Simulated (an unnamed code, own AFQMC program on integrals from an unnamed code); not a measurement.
**BSiH5 (singlet): AFQMC on the coupled-cluster ladder at distance B1–H4 along a hydrogen transfer = 1.486 Å, cc-pVDZ**

How near does AFQMC come to the top of the ladder for BSiH5 (singlet)?


The runs, in order: PBE (unrestricted); CCSD(T) on RHF; r2SCAN (unrestricted); CCSDT(Q) on RHF; PBE0 (unrestricted); B3LYP (unrestricted); CCSD(T) on RHF; wB97M-V (unrestricted); B2PLYP (unrestricted); CCSD(T) on RHF; PBE (unrestricted); r2SCAN (unrestricted); PBE0 (unrestricted); B3LYP (unrestricted); wB97M-V (unrestricted); B2PLYP (unrestricted); Phaseless AFQMC, CISD trial on RHF; UHF; CCSD(T) on UHF; CCSDT(Q) on UHF; Phaseless AFQMC, CISD trial on UHF.

### 1 The geometry

The geometry derives from fragments relaxed apart (PBE0/def2-TZVP) and kept rigid, so it is no stationary point. A hydrogen atom is moved between rigid fragments.

7 atoms, charge 0, spin multiplicity 1.

Atoms are counted from 1 here; the program's logs count them from 0.

Bond lengths: B1–H2 1.193 Å, B1–H3 1.193 Å, H4–Si5 1.557 Å, Si5–H6 1.526 Å, Si5–H7 1.526 Å. Angles: H2–B1–H3 120.0°, H4–Si5–H6 113.7°, H4–Si5–H7 113.7°, H6–Si5–H7 91.2°.

### 2 PBE (unrestricted)

Contents of in.yaml:

```yaml
crystal:
  periodic: [false, false, false]
  atoms:
    - {symbol: B, position_ang: [-2.119606, 0.040114, 0.000000]}
    - {symbol: H, position_ang: [-2.716339, 1.073685, 0.000000]}
    - {symbol: H, position_ang: [-2.716340, -0.993457, 0.000000]}
    - {symbol: H, position_ang: [-0.633606, 0.040114, 0.000000]}
    - {symbol: Si, position_ang: [0.923394, 0.040114, 0.000000]}
    - {symbol: H, position_ang: [1.535574, -0.834170, 1.090012]}
    - {symbol: H, position_ang: [1.535574, -0.834170, -1.090012]}
basis:
  gaussian: {orbitals: cc-pVDZ}
magnetization: {spin_polarized: true, initial_magnetization: 0}
hamiltonian: {xc: {name: PBE}}
output: {orbitals: {seedname: orbitals}}
```

On the command line:

```
> dft run in.yaml --threads 1 --pin off --events-out ev --progress --plain --max-ram 8192MiB --backend cpu
```

Output, cut to the lines that bear on the results:

```text
Functional definition: PBE
  name "PBE"
  cite "Perdew, Burke & Ernzerhof, Phys. Rev. Lett. 77, 3865 (1996) doi:10.1103/PhysRevLett.77.3865"
  parent pbe
[...]
682 factors; their error is unknown
[...]
mean field -8624.94524061 eV, -316.9608913944 hartree, gradient 3.9e-6 eV, S^2 0.000000; 10 other end points of the search recorded, 0 dependent functions left out
reference -8624.94527572 eV, -316.9608926849 hartree; 12, 12 occupied and 45, 45 virtual orbitals, 682 factors
Total energy: -8624.94527572 eV, -316.9608926849 hartree
```

It took 6 s on 1 thread of AMD EPYC 7R13 (Zen 3), shared host; peak memory 1.6 GiB.

From the report: ⟨S²⟩ of the determinant 0.000 (pure singlet: 0.00).

### 3 CCSD(T) on RHF

Changes to in.yaml since step 2:

```diff
@@ -12,4 +12,3 @@
   gaussian: {orbitals: cc-pVDZ}
-magnetization: {spin_polarized: true, initial_magnetization: 0}
-hamiltonian: {xc: {name: PBE}}
-output: {orbitals: {seedname: orbitals}}
+magnetization: {spin_polarized: false}
+correlation: {method: ccsd_t, electrons: outside_noble_gas, hamiltonian_folder: ham}
```

On the command line:

```
> dft run in.yaml --threads 1 --pin off --events-out ev --progress --plain --max-ram 24576MiB --backend cuda --devices 0, --max-vram 18GiB
```

Output, cut to the lines that bear on the results:

```text
Functional definition: HF
  name "HF"
  cite "Fock, Z. Phys. 61, 126 (1930) doi:10.1007/BF01340294"
  parent pbe
[...]
529 factors; integrals over basis functions are off by at most 1.2e-3 eV
[...]
mean field -8608.21440981 eV, -316.3460447032 hartree, gradient 3.0e-6 eV, S^2 0.000000; 4 other end points of the search recorded, 0 dependent functions left out; unrestricted orbitals would lower it
[...]
reference -8608.21440981 eV, -316.3460447032 hartree; 6, 6 occupied and 45, 45 virtual orbitals, 529 factors
second order -5.36351411 eV of doubles, -0.00000000 eV of singles
cycle   1  -6.73142987 eV  change   -3.4e-4 eV  update   2.8e-3
[...]
cycle   9  -6.73224201 eV  change    5.0e-6 eV  update   2.6e-6
perturbative correction -0.18605151 eV, -0.0068372668 hartree
Total energy: -8615.13270332 eV, -316.6002873005 hartree
```

It took 13 s on 1 × NVIDIA H100 80GB HBM3 with 1 thread of AMD EPYC 7R13 (Zen 3), shared host; peak host memory 1.6 GiB.

From the report: correlation -6.9183 eV; T1 0.022; largest double amplitude 0.12.

This run also writes the integrals to the folder ham.

### 4 r2SCAN (unrestricted)

Changes to in.yaml since step 3:

```diff
@@ -12,3 +12,3 @@
   gaussian: {orbitals: cc-pVDZ}
-magnetization: {spin_polarized: false}
-correlation: {method: ccsd_t, electrons: outside_noble_gas, hamiltonian_folder: ham}
+magnetization: {spin_polarized: true, initial_magnetization: 0}
+hamiltonian: {xc: {name: r2SCAN}}
```

On the command line:

```
> dft run in.yaml --threads 1 --pin off --events-out ev --progress --plain --max-ram 8192MiB --backend cpu
```

Output, cut to the lines that bear on the results:

```text
Functional definition: r2SCAN
  name "r2SCAN"
  cite "Furness, Kaplan, Ning, Perdew & Sun, J. Phys. Chem. Lett. 11, 8208 (2020) doi:10.1021/acs.jpclett.0c02405"
  cite "Furness, Kaplan, Ning, Perdew & Sun, J. Phys. Chem. Lett. 11, 9248 (2020) doi:10.1021/acs.jpclett.0c03077"
  parent r2scan
[...]
682 factors; their error is unknown
[...]
mean field -8629.11632850 eV, -317.1141760472 hartree, gradient 6.3e-6 eV, S^2 0.030257; 12 other end points of the search recorded, 0 dependent functions left out
reference -8629.11633969 eV, -317.1141764586 hartree; 12, 12 occupied and 45, 45 virtual orbitals, 682 factors
Total energy: -8629.11633969 eV, -317.1141764586 hartree
```

Run time: 16 s. Hardware: 1 thread of AMD EPYC 7R13 (Zen 3), shared host; peak memory 1.6 GiB.

From the report: ⟨S²⟩ of the determinant 0.030 (pure singlet: 0.00).

### 5 CCSDT(Q) on RHF

Changes to in.yaml since step 4:

```diff
@@ -12,3 +12,3 @@
   gaussian: {orbitals: cc-pVDZ}
-magnetization: {spin_polarized: true, initial_magnetization: 0}
-hamiltonian: {xc: {name: r2SCAN}}
+magnetization: {spin_polarized: false}
+correlation: {method: ccsdt_q, electrons: outside_noble_gas}
```

On the command line:

```
> dft run in.yaml --threads 1 --pin off --events-out ev --progress --plain --max-ram 24576MiB --backend cuda --devices 0, --max-vram 18GiB
```

Output, cut to the lines that bear on the results:

```text
Functional definition: HF
  name "HF"
  cite "Fock, Z. Phys. 61, 126 (1930) doi:10.1007/BF01340294"
  parent pbe
[...]
1081 factors; integrals over basis functions are off by at most 2.3e-7 eV
[...]
mean field -8608.21443398 eV, -316.3460455915 hartree, gradient 8.6e-7 eV, S^2 0.000000; 4 other end points of the search recorded, 0 dependent functions left out; unrestricted orbitals would lower it
[...]
reference -8608.21443398 eV, -316.3460455915 hartree; 6, 6 occupied and 45, 45 virtual orbitals, 1081 factors
second order -5.36356753 eV of doubles, -0.00000000 eV of singles
cycle   1  -6.32680061 eV  change   -9.6e-1 eV  update   9.0e-2
[...]
cycle  18  -6.95859771 eV  change    6.4e-7 eV  update   1.1e-6
perturbative correction -0.01021495 eV, -0.0003753925 hartree
Total energy: -8615.18324664 eV, -316.6021447332 hartree
```

Wall time 8.5 s (1 × NVIDIA H100 80GB HBM3 with 1 thread of AMD EPYC 7R13 (Zen 3), shared host); peak host memory 1.6 GiB.

From the report: correlation -6.9688 eV; T1 0.024; largest double amplitude 0.15.

### 6 PBE0 (unrestricted)

Changes to in.yaml since step 5:

```diff
@@ -12,3 +12,4 @@
   gaussian: {orbitals: cc-pVDZ}
-magnetization: {spin_polarized: false}
-correlation: {method: ccsdt_q, electrons: outside_noble_gas}
+magnetization: {spin_polarized: true, initial_magnetization: 0}
+hamiltonian: {xc: {name: PBE0}}
+output: {orbitals: {seedname: orbitals}}
```

On the command line:

```
> dft run in.yaml --threads 1 --pin off --events-out ev --progress --plain --max-ram 8192MiB --backend cpu
```

Output, cut to the lines that bear on the results:

```text
Functional definition: PBE0
  name "PBE0"
  cite "Adamo & Barone, J. Chem. Phys. 110, 6158 (1999) doi:10.1063/1.478522"
  cite "Perdew, Burke & Ernzerhof, Phys. Rev. Lett. 77, 3865 (1996) doi:10.1103/PhysRevLett.77.3865"
  parent pbe
[...]
529 factors; integrals over basis functions are off by at most 1.2e-3 eV
[...]
mean field -8625.97707594 eV, -316.9988106437 hartree, gradient 3.5e-6 eV, S^2 0.000000; 2 other end points of the search recorded, 0 dependent functions left out
reference -8625.97710223 eV, -316.9988116096 hartree; 12, 12 occupied and 45, 45 virtual orbitals, 529 factors
Total energy: -8625.97710223 eV, -316.9988116096 hartree
```

It took 2.4 s on 1 thread of AMD EPYC 7R13 (Zen 3), shared host; peak memory 1.6 GiB.

From the report: ⟨S²⟩ of the determinant 0.000 (pure singlet: 0.00).

### 7 B3LYP (unrestricted)

Changes to in.yaml since step 6:

```diff
@@ -13,3 +13,2 @@
 magnetization: {spin_polarized: true, initial_magnetization: 0}
-hamiltonian: {xc: {name: PBE0}}
-output: {orbitals: {seedname: orbitals}}
+hamiltonian: {xc: {name: B3LYP}}
```

Launched as before.

Output, cut to the lines that bear on the results:

```text
Functional definition: B3LYP
  name "B3LYP"
  cite "Stephens, Devlin, Chabalowski & Frisch, J. Phys. Chem. 98, 11623 (1994) doi:10.1021/j100096a001"
  cite "Becke, Phys. Rev. A 38, 3098 (1988) doi:10.1103/PhysRevA.38.3098"
  cite "Lee, Yang & Parr, Phys. Rev. B 37, 785 (1988) doi:10.1103/PhysRevB.37.785"
  cite "Vosko, Wilk & Nusair, Can. J. Phys. 58, 1200 (1980) doi:10.1139/p80-159"
[...]
529 factors; integrals over basis functions are off by at most 1.2e-3 eV
[...]
mean field -8631.49380082 eV, -317.2015465435 hartree, gradient 9.3e-6 eV, S^2 0.000000; 2 other end points of the search recorded, 0 dependent functions left out
reference -8631.49404500 eV, -317.2015555168 hartree; 12, 12 occupied and 45, 45 virtual orbitals, 529 factors
Total energy: -8631.49404500 eV, -317.2015555168 hartree
```

Run time: 1.5 s. Hardware: 1 thread of AMD EPYC 7R13 (Zen 3), shared host; peak memory 1.6 GiB.

From the report: ⟨S²⟩ of the determinant 0.000 (pure singlet: 0.00).

### 8 CCSD(T) on RHF

Changes to in.yaml since step 7:

```diff
@@ -11,4 +11,4 @@
 basis:
-  gaussian: {orbitals: cc-pVDZ}
-magnetization: {spin_polarized: true, initial_magnetization: 0}
-hamiltonian: {xc: {name: B3LYP}}
+  gaussian: {orbitals: def2-TZVPP}
+magnetization: {spin_polarized: false}
+correlation: {method: ccsd_t, electrons: outside_noble_gas}
```

On the command line:

```
> dft run in.yaml --threads 1 --pin off --events-out ev --progress --plain --max-ram 24576MiB --backend cuda --devices 0, --max-vram 18GiB
```

Output, cut to the lines that bear on the results:

```text
Functional definition: HF
  name "HF"
  cite "Fock, Z. Phys. 61, 126 (1930) doi:10.1007/BF01340294"
  parent pbe
[...]
813 factors; integrals over basis functions are off by at most 1.2e-3 eV
[...]
mean field -8608.71646058 eV, -316.3644947287 hartree, gradient 1.6e-6 eV, S^2 0.000000; 4 other end points of the search recorded, 0 dependent functions left out; unrestricted orbitals would lower it
[...]
reference -8608.71646058 eV, -316.3644947287 hartree; 6, 6 occupied and 131, 131 virtual orbitals, 813 factors
second order -6.55699261 eV of doubles, -0.00000000 eV of singles
cycle   1  -7.80710237 eV  change   -5.4e-1 eV  update   2.7e-2
[...]
cycle  11  -7.82618004 eV  change    3.0e-6 eV  update   5.6e-6
perturbative correction -0.27512690 eV, -0.0101107269 hartree
Total energy: -8616.81776752 eV, -316.6622122674 hartree
```

It took 9 s on 1 × NVIDIA H100 80GB HBM3 with 1 thread of AMD EPYC 7R13 (Zen 3), shared host; peak host memory 1.6 GiB.

From the report: correlation -8.1013 eV; T1 0.023; largest double amplitude 0.10.

### 9 wB97M-V (unrestricted)

Changes to in.yaml since step 8:

```diff
@@ -11,4 +11,5 @@
 basis:
-  gaussian: {orbitals: def2-TZVPP}
-magnetization: {spin_polarized: false}
-correlation: {method: ccsd_t, electrons: outside_noble_gas}
+  gaussian: {orbitals: cc-pVDZ}
+magnetization: {spin_polarized: true, initial_magnetization: 0}
+hamiltonian: {xc: {name: wB97M-V}}
+output: {orbitals: {seedname: orbitals}}
```

On the command line:

```
> dft run in.yaml --threads 1 --pin off --events-out ev --progress --plain --max-ram 8192MiB --backend cpu
```

Output, cut to the lines that bear on the results:

```text
Functional definition: wB97M-V
  name "wB97M-V"
  cite "Mardirossian & Head-Gordon, J. Chem. Phys. 144, 214110 (2016) doi:10.1063/1.4952647"
  cite "Becke, J. Chem. Phys. 107, 8554 (1997) doi:10.1063/1.475007"
  cite "Vydrov & Van Voorhis, J. Chem. Phys. 133, 244103 (2010) doi:10.1063/1.3521275"
  # Of w^i u^j: cxij and so on, Table III.
[...]
  gx(w, u) = 1 - cx + cx01*u + cx10*w
[...]
529 factors; integrals over basis functions are off by at most 1.2e-3 eV
209 factors; integrals over basis functions are off by at most 1.4e-5 eV
[...]
mean field -8628.84196238 eV, -317.1040932781 hartree, gradient 2.2e-5 eV, S^2 0.000000; 2 other end points of the search recorded, 0 dependent functions left out
reference -8628.84200317 eV, -317.1040947772 hartree; 12, 12 occupied and 45, 45 virtual orbitals, 529 factors
Total energy: -8628.84200317 eV, -317.1040947772 hartree
```

Wall time 5.5 s (1 thread of AMD EPYC 7R13 (Zen 3), shared host); peak memory 1.6 GiB.

From the report: ⟨S²⟩ of the determinant 0.000 (pure singlet: 0.00).

### 10 B2PLYP (unrestricted)

Changes to in.yaml since step 9:

```diff
@@ -13,3 +13,3 @@
 magnetization: {spin_polarized: true, initial_magnetization: 0}
-hamiltonian: {xc: {name: wB97M-V}}
-output: {orbitals: {seedname: orbitals}}
+hamiltonian: {xc: {name: B2PLYP}}
+correlation: {electrons: outside_noble_gas}
```

The command is unchanged.

Output, cut to the lines that bear on the results:

```text
Functional definition: B2PLYP
  name "B2PLYP"
  cite "Grimme, J. Chem. Phys. 124, 034108 (2006) doi:10.1063/1.2148954"
  cite "Becke, Phys. Rev. A 38, 3098 (1988) doi:10.1103/PhysRevA.38.3098"
  cite "Lee, Yang & Parr, Phys. Rev. B 37, 785 (1988) doi:10.1103/PhysRevB.37.785"
[...]
529 factors; integrals over basis functions are off by at most 1.2e-3 eV
[...]
mean field -8624.06161417 eV, -316.9284187218 hartree, gradient 1.7e-6 eV, S^2 0.138381; 5 other end points of the search recorded, 0 dependent functions left out
6 core orbitals not correlated: weight in the atoms' cores, before any rotation towards them, 1.000 or more for the frozen orbitals, at most 0.000 for the correlated occupied ones
reference -8624.06176982 eV, -316.9284244420 hartree; 6, 6 occupied and 45, 45 virtual orbitals, 529 factors
second order -6.65394323 eV of doubles, -0.00000000 eV of singles
Total energy: -8625.85833450 eV, -316.9944469760 hartree
```

Run time: 3.6 s. Hardware: 1 thread of AMD EPYC 7R13 (Zen 3), shared host; peak memory 1.6 GiB.

From the report: ⟨S²⟩ of the determinant 0.138 (pure singlet: 0.00).

### 11 CCSD(T) on RHF

Changes to in.yaml since step 10:

```diff
@@ -11,5 +11,4 @@
 basis:
-  gaussian: {orbitals: cc-pVDZ}
-magnetization: {spin_polarized: true, initial_magnetization: 0}
-hamiltonian: {xc: {name: B2PLYP}}
-correlation: {electrons: outside_noble_gas}
+  gaussian: {orbitals: "def2-QZVPP.json"}
+magnetization: {spin_polarized: false}
+correlation: {method: ccsd_t, electrons: outside_noble_gas}
```

On the command line:

```
> dft run in.yaml --threads 1 --pin off --events-out ev --progress --plain --max-ram 24576MiB --backend cuda --devices 0, --max-vram 18GiB
```

Output, cut to the lines that bear on the results:

```text
Functional definition: HF
  name "HF"
  cite "Fock, Z. Phys. 61, 126 (1930) doi:10.1007/BF01340294"
  parent pbe
[...]
1619 factors; integrals over basis functions are off by at most 1.1e-3 eV
[...]
mean field -8609.00090854 eV, -316.3749479984 hartree, gradient 9.9e-6 eV, S^2 0.000000; 1 other end points of the search recorded, 0 dependent functions left out; unrestricted orbitals would lower it
[...]
reference -8609.00090854 eV, -316.3749479984 hartree; 6, 6 occupied and 265, 265 virtual orbitals, 1619 factors
second order -6.96478808 eV of doubles, -0.00000000 eV of singles
cycle   1  -7.72115777 eV  change   -7.6e-1 eV  update   8.2e-2
[...]
cycle  14  -8.11666592 eV  change   -4.2e-6 eV  update   2.0e-6
perturbative correction -0.30201639 eV, -0.0110988975 hartree
Total energy: -8617.41959084 eV, -316.6843288667 hartree
```

Wall time 11 s (1 × NVIDIA H100 80GB HBM3 with 1 thread of AMD EPYC 7R13 (Zen 3), shared host); peak host memory 1.6 GiB.

From the report: correlation -8.4187 eV; T1 0.023; largest double amplitude 0.09.

### 12 PBE (unrestricted)

Changes to in.yaml since step 11:

```diff
@@ -11,4 +11,5 @@
 basis:
-  gaussian: {orbitals: "def2-QZVPP.json"}
-magnetization: {spin_polarized: false}
-correlation: {method: ccsd_t, electrons: outside_noble_gas}
+  gaussian: {orbitals: def2-TZVP}
+magnetization: {spin_polarized: true, initial_magnetization: 0}
+hamiltonian: {xc: {name: PBE}}
+output: {orbitals: {seedname: orbitals}}
```

On the command line:

```
> dft run in.yaml --threads 1 --pin off --events-out ev --progress --plain --max-ram 8192MiB --backend cpu
```

Output, cut to the lines that bear on the results:

```text
Functional definition: PBE
  name "PBE"
  cite "Perdew, Burke & Ernzerhof, Phys. Rev. Lett. 77, 3865 (1996) doi:10.1103/PhysRevLett.77.3865"
  parent pbe
[...]
641 factors; their error is unknown
[...]
mean field -8625.54629237 eV, -316.9829796393 hartree, gradient 4.5e-6 eV, S^2 0.000000; 10 other end points of the search recorded, 0 dependent functions left out
reference -8625.54633584 eV, -316.9829812369 hartree; 12, 12 occupied and 86, 86 virtual orbitals, 641 factors
Total energy: -8625.54633584 eV, -316.9829812369 hartree
```

Wall time 10 s (1 thread of AMD EPYC 7R13 (Zen 3), shared host); peak memory 1.6 GiB.

From the report: ⟨S²⟩ of the determinant 0.000 (pure singlet: 0.00).

### 13 r2SCAN (unrestricted)

Changes to in.yaml since step 12:

```diff
@@ -13,3 +13,2 @@
 magnetization: {spin_polarized: true, initial_magnetization: 0}
-hamiltonian: {xc: {name: PBE}}
-output: {orbitals: {seedname: orbitals}}
+hamiltonian: {xc: {name: r2SCAN}}
```

Launched as before.

Output, cut to the lines that bear on the results:

```text
Functional definition: r2SCAN
  name "r2SCAN"
  cite "Furness, Kaplan, Ning, Perdew & Sun, J. Phys. Chem. Lett. 11, 8208 (2020) doi:10.1021/acs.jpclett.0c02405"
  cite "Furness, Kaplan, Ning, Perdew & Sun, J. Phys. Chem. Lett. 11, 9248 (2020) doi:10.1021/acs.jpclett.0c03077"
  parent r2scan
[...]
641 factors; their error is unknown
[...]
mean field -8629.65142349 eV, -317.1338404254 hartree, gradient 9.1e-6 eV, S^2 0.030718; 12 other end points of the search recorded, 0 dependent functions left out
reference -8629.65143970 eV, -317.1338410210 hartree; 12, 12 occupied and 86, 86 virtual orbitals, 641 factors
Total energy: -8629.65143970 eV, -317.1338410210 hartree
```

It took 26 s on 1 thread of AMD EPYC 7R13 (Zen 3), shared host; peak memory 1.6 GiB.

From the report: ⟨S²⟩ of the determinant 0.031 (pure singlet: 0.00).

### 14 PBE0 (unrestricted)

Changes to in.yaml since step 13:

```diff
@@ -13,2 +13,3 @@
 magnetization: {spin_polarized: true, initial_magnetization: 0}
-hamiltonian: {xc: {name: r2SCAN}}
+hamiltonian: {xc: {name: PBE0}}
+output: {orbitals: {seedname: orbitals}}
```

Launched as before.

Output, cut to the lines that bear on the results:

```text
Functional definition: PBE0
  name "PBE0"
  cite "Adamo & Barone, J. Chem. Phys. 110, 6158 (1999) doi:10.1063/1.478522"
  cite "Perdew, Burke & Ernzerhof, Phys. Rev. Lett. 77, 3865 (1996) doi:10.1103/PhysRevLett.77.3865"
  parent pbe
[...]
657 factors; their error is unknown
[...]
mean field -8626.48381106 eV, -317.0174328156 hartree, gradient 8.9e-6 eV, S^2 0.000000; 2 other end points of the search recorded, 0 dependent functions left out
reference -8626.48384377 eV, -317.0174340178 hartree; 12, 12 occupied and 86, 86 virtual orbitals, 657 factors
Total energy: -8626.48384377 eV, -317.0174340178 hartree
```

It took 4.5 s on 1 thread of AMD EPYC 7R13 (Zen 3), shared host; peak memory 1.6 GiB.

From the report: ⟨S²⟩ of the determinant 0.000 (pure singlet: 0.00).

### 15 B3LYP (unrestricted)

Changes to in.yaml since step 14:

```diff
@@ -13,3 +13,2 @@
 magnetization: {spin_polarized: true, initial_magnetization: 0}
-hamiltonian: {xc: {name: PBE0}}
-output: {orbitals: {seedname: orbitals}}
+hamiltonian: {xc: {name: B3LYP}}
```

The command is unchanged.

Output, cut to the lines that bear on the results:

```text
Functional definition: B3LYP
  name "B3LYP"
  cite "Stephens, Devlin, Chabalowski & Frisch, J. Phys. Chem. 98, 11623 (1994) doi:10.1021/j100096a001"
  cite "Becke, Phys. Rev. A 38, 3098 (1988) doi:10.1103/PhysRevA.38.3098"
  cite "Lee, Yang & Parr, Phys. Rev. B 37, 785 (1988) doi:10.1103/PhysRevB.37.785"
  cite "Vosko, Wilk & Nusair, Can. J. Phys. 58, 1200 (1980) doi:10.1139/p80-159"
[...]
650 factors; their error is unknown
[...]
mean field -8632.15928884 eV, -317.2260027770 hartree, gradient 1.1e-5 eV, S^2 0.000000; 2 other end points of the search recorded, 0 dependent functions left out
reference -8632.15954992 eV, -317.2260123717 hartree; 12, 12 occupied and 86, 86 virtual orbitals, 650 factors
Total energy: -8632.15954992 eV, -317.2260123717 hartree
```

Wall time 4.7 s (1 thread of AMD EPYC 7R13 (Zen 3), shared host); peak memory 1.6 GiB.

From the report: ⟨S²⟩ of the determinant 0.000 (pure singlet: 0.00).

### 16 wB97M-V (unrestricted)

Changes to in.yaml since step 15:

```diff
@@ -13,2 +13,3 @@
 magnetization: {spin_polarized: true, initial_magnetization: 0}
-hamiltonian: {xc: {name: B3LYP}}
+hamiltonian: {xc: {name: wB97M-V}}
+output: {orbitals: {seedname: orbitals}}
```

The command is unchanged.

Output, cut to the lines that bear on the results:

```text
Functional definition: wB97M-V
  name "wB97M-V"
  cite "Mardirossian & Head-Gordon, J. Chem. Phys. 144, 214110 (2016) doi:10.1063/1.4952647"
  cite "Becke, J. Chem. Phys. 107, 8554 (1997) doi:10.1063/1.475007"
  cite "Vydrov & Van Voorhis, J. Chem. Phys. 133, 244103 (2010) doi:10.1063/1.3521275"
  # Of w^i u^j: cxij and so on, Table III.
[...]
  gx(w, u) = 1 - cx + cx01*u + cx10*w
[...]
      + integral(e_c_pw_mod_opposite_spin*gos(b97_w_opposite, b97_u_opposite)) + vv10(b, c)
641 factors; their error is unknown
203 factors; integrals over basis functions are off by at most 2.2e-5 eV
[...]
mean field -8629.47075523 eV, -317.1272009895 hartree, gradient 1.9e-5 eV, S^2 0.000000; 2 other end points of the search recorded, 0 dependent functions left out
reference -8629.47080771 eV, -317.1272029178 hartree; 12, 12 occupied and 86, 86 virtual orbitals, 641 factors
Total energy: -8629.47080771 eV, -317.1272029178 hartree
```

Wall time 16 s (1 thread of AMD EPYC 7R13 (Zen 3), shared host); peak memory 1.6 GiB.

From the report: ⟨S²⟩ of the determinant 0.000 (pure singlet: 0.00).

(Continued in part 2 of 2.)
